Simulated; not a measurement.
# PH4+ (singlet): trial inputs and their diagnosis at distance P1–H3 = 3.011 Å

2 inputs are run for PH4+ (singlet) as typed; the log has to tell whether the result can be used and what must change.

Program: an electronic-structure code, Gaussian basis. Level of theory: the settings change from run to run. These are calculated values, not measurements.

12 further runs of the same task are left out: 10 that didn't finish, 2 set aside as unsound or not needed.

## 1. What is computed

The geometry derives from a PBE0/def2-TZVP stationary point (not a proven minimum). One bond is set to the value named and the two fragments are kept rigid.

5 atoms, charge 1, spin multiplicity 1.

Atoms are counted from 1 here; the program's logs count them from 0.

Bond lengths: P1–H2 1.401 Å, P1–H4 1.401 Å, P1–H5 1.401 Å. Angles: H2–P1–H4 109.5°, H2–P1–H5 109.5°, H4–P1–H5 109.5°.

## 2. Try 1

File in.yaml:

```yaml
crystal:
  periodic: [false, false, false]
  atoms:
    - {symbol: P, position_ang: [0.026848, 0.026689, -0.026776]}
    - {symbol: H, position_ang: [0.834021, 0.836972, 0.781725]}
    - {symbol: H, position_ang: [-1.716553, -1.706391, 1.711933]}
    - {symbol: H, position_ang: [-0.779475, 0.833707, -0.839380]}
    - {symbol: H, position_ang: [0.836977, -0.784434, -0.831468]}
basis:
  gaussian: {orbitals: 6-31G}
total_charge: 1
magnetization: {spin_polarized: false}
correlation: {method: fic_mrcisd_q, electrons: outside_noble_gas}
```

Launch:

```
$ dft run in.yaml --threads 1 --pin off --events-out ev --progress --plain --max-ram 2393MiB
```

Standard output:

```text
Error: this correlation method needs an active space: name one as the reference
```

Wall time 0.03 s (1 thread of Arm Neoverse V1, shared host).

**Diagnosis.** The run was refused. This method needs an active space and has none. To mend it, add an active_space block.

## 3. Try 2

File in.yaml:

```yaml
crystal:
  periodic: [false, false, false]
  atoms:
    - {symbol: P, position_ang: [0.834021, 0.886972, 0.781725]}
    - {symbol: H, position_ang: [0.834021, 0.836972, 0.781725]}
    - {symbol: H, position_ang: [-1.716553, -1.706391, 1.711933]}
    - {symbol: H, position_ang: [-0.779475, 0.833707, -0.839380]}
    - {symbol: H, position_ang: [0.836977, -0.784434, -0.831468]}
basis:
  gaussian: {orbitals: STO-3G, fitting: {mean_field: def2-universal-jkfit}}
total_charge: 1
magnetization: {spin_polarized: true, initial_magnetization: 0}
hamiltonian: {pseudopotentials: {relativity: none}}
correlation: {method: mp2, electrons: all}
scf: {lower_state_search: off}
```

The command is unchanged.

Standard output:

```text
Functional definition: HF
  name "HF"
  cite "Fock, Z. Phys. 61, 126 (1930) doi:10.1007/BF01340294"
  parent pbe
  exchange = exact_x
  correlation = 0
these checks for a lower state are left out or cut short: stability, starts, cluster_reference, orbital_swaps, neighbouring_geometries, increment
200 factors; integrals over basis functions are off by at most 8.1e-3 eV
mean field evaluation 1: about -6016.9646 eV, gradient 2.1e1 eV
mean field evaluation 2: about -5982.2966 eV, gradient 5.1e1 eV
mean field evaluation 4: about -6024.6207 eV, gradient 3.9e0 eV
mean field evaluation 8: about -6024.7960 eV, gradient 4.1e-1 eV
mean field -6024.80027937 eV, -221.4073265107 hartree, gradient 2.4e-6 eV, S^2 0.000000; 0 other end points of the search recorded, 0 dependent functions left out
reference -6024.80027937 eV, -221.4073265107 hartree; 9, 9 occupied and 4, 4 virtual orbitals, 200 factors
second order -6.20915496 eV of doubles, -0.00000000 eV of singles
Total energy: -6031.00943434 eV, -221.6355087469 hartree
Checks for a lower state left out: stability, starts, cluster_reference, orbital_swaps, neighbouring_geometries, increment
```

Wall time 0.06 s (1 thread of Arm Neoverse V1, shared host).

What is wrong: The run converged, which proves nothing about the input. One atom lies on top of another. The shortest distance is 0.05 Å, against 1.40 Å in the geometry of step 1. Its energy belongs to another geometry. Cure: restore its position.

## 4. How the runs ended

```csv
try,level,ended,cause,time
1,'fic_mrcisd_q'/6-31G,refused,this method needs an active space and has none,0.03 s
2,MP2 on UHF/STO-3G,converged,one atom lies on top of another,0.06 s
```

1 refused, 1 converged. The input that converges on a wrong geometry or spin is the dangerous one: no error points at it, so geometry and ⟨S²⟩ have to be checked.
